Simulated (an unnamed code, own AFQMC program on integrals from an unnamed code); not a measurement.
# SiNH₂ (doublet): quantum Monte Carlo beside coupled cluster at scale of all distances = 1.113, cc-pVDZ

Aim: compute SiNH₂ (doublet) with auxiliary-field quantum Monte Carlo on the same integrals as coupled cluster, and set the energies side by side.

Computed with the unnamed code, Gaussian basis, and an in-house AFQMC program on its integrals; all values are calculated. Level: cc-pVDZ, frozen cores.

To be run: PBE (unrestricted); r2SCAN (unrestricted); PBE0 (unrestricted); B3LYP (unrestricted); wB97M-V (unrestricted); B2PLYP (unrestricted); CCSD(T) on UHF; CCSDT(Q) on UHF; Phaseless AFQMC, CISD trial on UHF; Phaseless AFQMC, single-determinant trial on UHF; Free-projection AFQMC, CISD trial on UHF.

### 1 The system

The geometry derives from a PBE0/def2-TZVP stationary point (not a proven minimum). All distances are scaled together.

4 atoms, charge 0, spin multiplicity 2.

Atoms are counted from 1 here; the program's logs count them from 0.

Bond lengths: Si1–N2 1.898 Å, N2–H3 1.125 Å, N2–H4 1.125 Å. Angles: Si1–N2–H3 124.3°, Si1–N2–H4 124.3°, H3–N2–H4 111.4°.

Coordinates:

```
Si    0.0000    0.0000    0.7185
N     0.0000    0.0000   -1.1797
H     0.0000    0.9293   -1.8131
H     0.0000   -0.9293   -1.8131
```

### 2 PBE (unrestricted)

The input, in.yaml:

```yaml
crystal:
  periodic: [false, false, false]
  atoms:
    - {symbol: Si, position_ang: [0.000000, 0.000000, 0.718477]}
    - {symbol: N, position_ang: [0.000000, 0.000000, -1.179709]}
    - {symbol: H, position_ang: [0.000000, 0.929347, -1.813076]}
    - {symbol: H, position_ang: [0.000000, -0.929347, -1.813076]}
basis:
  gaussian: {orbitals: cc-pVDZ}
magnetization: {spin_polarized: true, initial_magnetization: 1}
hamiltonian: {xc: {name: PBE}}
output: {orbitals: {seedname: orbitals}}
```

The run is started by

```bash
dft run in.yaml --threads 1 --pin off --events-out ev --progress --plain --max-ram 1382MiB
```

What it wrote:

```text
Functional definition: PBE
  name "PBE"
  cite "Perdew, Burke & Ernzerhof, Phys. Rev. Lett. 77, 3865 (1996) doi:10.1103/PhysRevLett.77.3865"
  parent pbe
  parameter kappa = 0.804
  parameter beta = 0.06672455060314922
  exchange = pbe_x(kappa = kappa, mu = beta*pi^2/3)
  correlation = pbe_c(beta = beta)
552 factors; their error is unknown
mean field evaluation 1: about -9385.0818 eV, gradient 4.1e1 eV
mean field evaluation 2: about -9323.5370 eV, gradient 9.4e1 eV
mean field evaluation 4: about -9392.0517 eV, gradient 7.0e0 eV
mean field evaluation 8: about -9392.4917 eV, gradient 1.1e-1 eV
mean field evaluation 16: about -9392.4918 eV, gradient 1.9e-5 eV
mean field evaluation 32: about -9392.3866 eV, gradient 1.4e0 eV
mean field -9392.49181110 eV, -345.1677075985 hartree, gradient 1.9e-5 eV, S^2 0.757367; 4 other end points of the search recorded, 0 dependent functions left out
reference -9392.49183933 eV, -345.1677086357 hartree; 12, 11 occupied and 30, 31 virtual orbitals, 552 factors
Total energy: -9392.49183933 eV, -345.1677086357 hartree
```

Run time: 1.3 s. Hardware: 1 thread of Intel Xeon Platinum 8488C (Sapphire Rapids), shared host.

From the report: ⟨S²⟩ of the determinant 0.757 (pure doublet: 0.75).

### 3 r2SCAN (unrestricted)

Edit in.yaml of step 2 so:

```diff
@@ -10,3 +10,2 @@
 magnetization: {spin_polarized: true, initial_magnetization: 1}
-hamiltonian: {xc: {name: PBE}}
-output: {orbitals: {seedname: orbitals}}
+hamiltonian: {xc: {name: r2SCAN}}
```

Same command.

What it wrote:

```text
Functional definition: r2SCAN
  name "r2SCAN"
  cite "Furness, Kaplan, Ning, Perdew & Sun, J. Phys. Chem. Lett. 11, 8208 (2020) doi:10.1021/acs.jpclett.0c02405"
  cite "Furness, Kaplan, Ning, Perdew & Sun, J. Phys. Chem. Lett. 11, 9248 (2020) doi:10.1021/acs.jpclett.0c03077"
  parent r2scan
  parameter k0 = 0.174
  parameter k1 = 0.065
  parameter a1 = 4.9479
  exchange = r2scan_x(k0 = k0, k1 = k1, a1 = a1)
  correlation = r2scan_c
552 factors; their error is unknown
mean field evaluation 1: about -9390.4388 eV, gradient 3.7e1 eV
mean field evaluation 2: about -9342.0581 eV, gradient 8.5e1 eV
mean field evaluation 4: about -9396.4683 eV, gradient 4.1e0 eV
mean field evaluation 8: about -9396.6264 eV, gradient 2.5e-2 eV
mean field evaluation 16: about -9396.6110 eV, gradient 1.0e-4 eV
mean field evaluation 32: about -9395.3794 eV, gradient 5.5e0 eV
mean field -9396.61101929 eV, -345.3190857072 hartree, gradient 3.3e-5 eV, S^2 0.760113; 4 other end points of the search recorded, 0 dependent functions left out
reference -9396.61102828 eV, -345.3190860375 hartree; 12, 11 occupied and 30, 31 virtual orbitals, 552 factors
Total energy: -9396.61102828 eV, -345.3190860375 hartree
```

Run time: 2.5 s. Hardware: 1 thread of Intel Xeon Platinum 8488C (Sapphire Rapids), shared host.

From the report: ⟨S²⟩ of the determinant 0.760 (pure doublet: 0.75).

### 4 PBE0 (unrestricted)

Edit in.yaml of step 3 so:

```diff
@@ -10,2 +10,3 @@
 magnetization: {spin_polarized: true, initial_magnetization: 1}
-hamiltonian: {xc: {name: r2SCAN}}
+hamiltonian: {xc: {name: PBE0}}
+output: {orbitals: {seedname: orbitals}}
```

The command is unchanged.

What it wrote:

```text
Functional definition: PBE0
  name "PBE0"
  cite "Adamo & Barone, J. Chem. Phys. 110, 6158 (1999) doi:10.1063/1.478522"
  cite "Perdew, Burke & Ernzerhof, Phys. Rev. Lett. 77, 3865 (1996) doi:10.1103/PhysRevLett.77.3865"
  parent pbe
  parameter a = 0.25
  parameter kappa = 0.804
  parameter beta = 0.06672455060314922
  exchange = (1 - a)*pbe_x(kappa = kappa, mu = beta*pi^2/3) + a*exact_x
  correlation = pbe_c(beta = beta)
413 factors; integrals over basis functions are off by at most 7.0e-4 eV
mean field evaluation 1: about -9388.1103 eV, gradient 3.4e1 eV
mean field evaluation 2: about -9358.6812 eV, gradient 7.3e1 eV
mean field evaluation 4: about -9393.0374 eV, gradient 1.7e0 eV
mean field evaluation 8: about -9393.1231 eV, gradient 1.0e-1 eV
mean field evaluation 16: about -9393.1235 eV, gradient 2.2e-4 eV
mean field -9393.12350826 eV, -345.1909220407 hartree, gradient 1.4e-5 eV, S^2 0.759376; 1 other end points of the search recorded, 0 dependent functions left out
reference -9393.12352967 eV, -345.1909228277 hartree; 12, 11 occupied and 30, 31 virtual orbitals, 413 factors
Total energy: -9393.12352967 eV, -345.1909228277 hartree
```

It took 0.99 s on 1 thread of Intel Xeon Platinum 8488C (Sapphire Rapids), shared host.

From the report: ⟨S²⟩ of the determinant 0.759 (pure doublet: 0.75).

### 5 B3LYP (unrestricted)

Edit in.yaml of step 4 so:

```diff
@@ -10,3 +10,2 @@
 magnetization: {spin_polarized: true, initial_magnetization: 1}
-hamiltonian: {xc: {name: PBE0}}
-output: {orbitals: {seedname: orbitals}}
+hamiltonian: {xc: {name: B3LYP}}
```

The command is unchanged.

What it wrote, cut to the lines that bear on the results:

```text
Functional definition: B3LYP
  name "B3LYP"
  cite "Stephens, Devlin, Chabalowski & Frisch, J. Phys. Chem. 98, 11623 (1994) doi:10.1021/j100096a001"
  cite "Becke, Phys. Rev. A 38, 3098 (1988) doi:10.1103/PhysRevA.38.3098"
  cite "Lee, Yang & Parr, Phys. Rev. B 37, 785 (1988) doi:10.1103/PhysRevB.37.785"
  cite "Vosko, Wilk & Nusair, Can. J. Phys. 58, 1200 (1980) doi:10.1139/p80-159"
[...]
413 factors; integrals over basis functions are off by at most 7.0e-4 eV
[...]
mean field -9398.80395508 eV, -345.3996746111 hartree, gradient 2.4e-5 eV, S^2 0.755943; 1 other end points of the search recorded, 0 dependent functions left out
reference -9398.80414176 eV, -345.3996814713 hartree; 12, 11 occupied and 30, 31 virtual orbitals, 413 factors
Total energy: -9398.80414176 eV, -345.3996814713 hartree
```

Run time: 0.9 s. Hardware: 1 thread of Intel Xeon Platinum 8488C (Sapphire Rapids), shared host.

From the report: ⟨S²⟩ of the determinant 0.756 (pure doublet: 0.75).

### 6 wB97M-V (unrestricted)

Edit in.yaml of step 5 so:

```diff
@@ -10,2 +10,3 @@
 magnetization: {spin_polarized: true, initial_magnetization: 1}
-hamiltonian: {xc: {name: B3LYP}}
+hamiltonian: {xc: {name: wB97M-V}}
+output: {orbitals: {seedname: orbitals}}
```

The command is unchanged.

What it wrote, cut to the lines that bear on the results:

```text
Functional definition: wB97M-V
  name "wB97M-V"
  cite "Mardirossian & Head-Gordon, J. Chem. Phys. 144, 214110 (2016) doi:10.1063/1.4952647"
  cite "Becke, J. Chem. Phys. 107, 8554 (1997) doi:10.1063/1.475007"
  cite "Vydrov & Van Voorhis, J. Chem. Phys. 133, 244103 (2010) doi:10.1063/1.3521275"
  # Of w^i u^j: cxij and so on, Table III.
[...]
  gx(w, u) = 1 - cx + cx01*u + cx10*w
  gss(w, u) = css00 + css04*u^4 + css10*w + css20*w^2 + css43*w^4*u^3
  gos(w, u) = cos00 + cos10*w + (cos20 + cos21*u)*w^2 + (cos60 + cos61*u)*w^6
[...]
      + integral(e_c_pw_mod_opposite_spin*gos(b97_w_opposite, b97_u_opposite)) + vv10(b, c)
413 factors; integrals over basis functions are off by at most 7.0e-4 eV
133 factors; integrals over basis functions are off by at most 9.3e-6 eV
[...]
mean field -9397.02776977 eV, -345.3344010050 hartree, gradient 2.1e-5 eV, S^2 0.753393; 1 other end points of the search recorded, 0 dependent functions left out
reference -9397.02780001 eV, -345.3344021162 hartree; 12, 11 occupied and 30, 31 virtual orbitals, 413 factors
Total energy: -9397.02780001 eV, -345.3344021162 hartree
```

It took 3.1 s on 1 thread of Intel Xeon Platinum 8488C (Sapphire Rapids), shared host.

From the report: ⟨S²⟩ of the determinant 0.753 (pure doublet: 0.75).

### 7 B2PLYP (unrestricted)

Edit in.yaml of step 6 so:

```diff
@@ -10,3 +10,3 @@
 magnetization: {spin_polarized: true, initial_magnetization: 1}
-hamiltonian: {xc: {name: wB97M-V}}
-output: {orbitals: {seedname: orbitals}}
+hamiltonian: {xc: {name: B2PLYP}}
+correlation: {electrons: outside_noble_gas}
```

The command is unchanged.

What it wrote, cut to the lines that bear on the results:

```text
Functional definition: B2PLYP
  name "B2PLYP"
  cite "Grimme, J. Chem. Phys. 124, 034108 (2006) doi:10.1063/1.2148954"
  cite "Becke, Phys. Rev. A 38, 3098 (1988) doi:10.1103/PhysRevA.38.3098"
  cite "Lee, Yang & Parr, Phys. Rev. B 37, 785 (1988) doi:10.1103/PhysRevB.37.785"
[...]
413 factors; integrals over basis functions are off by at most 7.0e-4 eV
[...]
mean field -9390.98986882 eV, -345.1125122378 hartree, gradient 6.3e-6 eV, S^2 0.760389; 2 other end points of the search recorded, 0 dependent functions left out
6 core orbitals not correlated: weight in the atoms' cores, before any rotation towards them, 1.000 or more for the frozen orbitals, at most 0.000 for the correlated occupied ones
reference -9390.98998841 eV, -345.1125166325 hartree; 6, 5 occupied and 30, 31 virtual orbitals, 413 factors
second order -8.60130326 eV of doubles, -0.00000000 eV of singles
Total energy: -9393.31234029 eV, -345.1978614900 hartree
```

It took 1.1 s on 1 thread of Intel Xeon Platinum 8488C (Sapphire Rapids), shared host.

From the report: ⟨S²⟩ of the determinant 0.760 (pure doublet: 0.75).

### 8 CCSD(T) on UHF

Edit in.yaml of step 7 so:

```diff
@@ -10,3 +10,2 @@
 magnetization: {spin_polarized: true, initial_magnetization: 1}
-hamiltonian: {xc: {name: B2PLYP}}
-correlation: {electrons: outside_noble_gas}
+correlation: {method: ccsd_t, electrons: outside_noble_gas, hamiltonian_folder: ham}
```

The command is unchanged.

What it wrote, cut to the lines that bear on the results:

```text
Functional definition: HF
  name "HF"
  cite "Fock, Z. Phys. 61, 126 (1930) doi:10.1007/BF01340294"
  parent pbe
[...]
413 factors; integrals over basis functions are off by at most 7.0e-4 eV
[...]
mean field -9373.90425657 eV, -344.4846275684 hartree, gradient 3.1e-6 eV, S^2 0.773506; 12 other end points of the search recorded, 0 dependent functions left out
determinant -9373.90425657 eV, -344.4846275684 hartree, with singles and doubles -9381.35332068 eV, -344.7583756252 hartree
determinant -9373.12924612 eV, -344.4561464597 hartree, with singles and doubles -9380.44090935 eV, -344.7248451274 hartree
determinant -9371.24458978 eV, -344.3868866168 hartree, with singles and doubles -9377.62441921 eV, -344.6213410240 hartree
6 core orbitals not correlated: weight in the atoms' cores, before any rotation towards them, 1.000 or more for the frozen orbitals, at most 0.000 for the correlated occupied ones
reference -9373.90425657 eV, -344.4846275684 hartree; 6, 5 occupied and 30, 31 virtual orbitals, 413 factors
second order -6.73818477 eV of doubles, -0.00000000 eV of singles
cycle   1  -7.44841112 eV  change    6.5e-4 eV  update   1.5e-3
[...]
cycle   8  -7.44870280 eV  change    6.2e-6 eV  update   5.1e-6
perturbative correction -0.26187899 eV, -0.0096238755 hartree
Total energy: -9381.61483836 eV, -344.7679862227 hartree
```

Wall time 2.2 s (1 thread of Intel Xeon Platinum 8488C (Sapphire Rapids), shared host).

From the report: ⟨S²⟩ of the determinant 0.774 (pure doublet: 0.75); correlation -7.7106 eV; T1 0.027; largest double amplitude 0.08.

This run also writes the integrals to the folder ham.

(Continued in part 2 of 2.)
